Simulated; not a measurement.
A calculation on crystalline benzene C6H6 (Pbca) returned equilibrium volume per atom 10.12 Å³/atom, formation enthalpy -0.029 eV/atom (from graphite and H2 gas, static-lattice energies without zero-point or thermal terms, so not directly comparable with a measured enthalpy).

For reference: equilibrium volume per atom 9.88 Å³/atom (measured, temperature not stated, no zero-point or thermal correction, from a published cell, pressure not stated; as tabulated in Pia et al. (2024), arXiv:2402.13059).

Which level of theory produced these numbers?
A. r²SCAN+rVV10
B. r²SCAN
C. r²SCAN-D4
D. PBEsol

B, r²SCAN

The others give: PBEsol 10.55 Å³/atom, -0.023 eV/atom; r²SCAN-D4 9.39 Å³/atom, -0.022 eV/atom; r²SCAN+rVV10 9.23 Å³/atom, -0.022 eV/atom.

Unless a cell is named, each level is at its own relaxed cell.

Caveats: the cell comes from a level without a dispersion term, which matters for the spacing of layers, chains or molecules (PBEsol, r²SCAN). The program's density-functional and Hartree–Fock values are scalar-relativistic unless marked +SOC, with PAW data made under PBE.
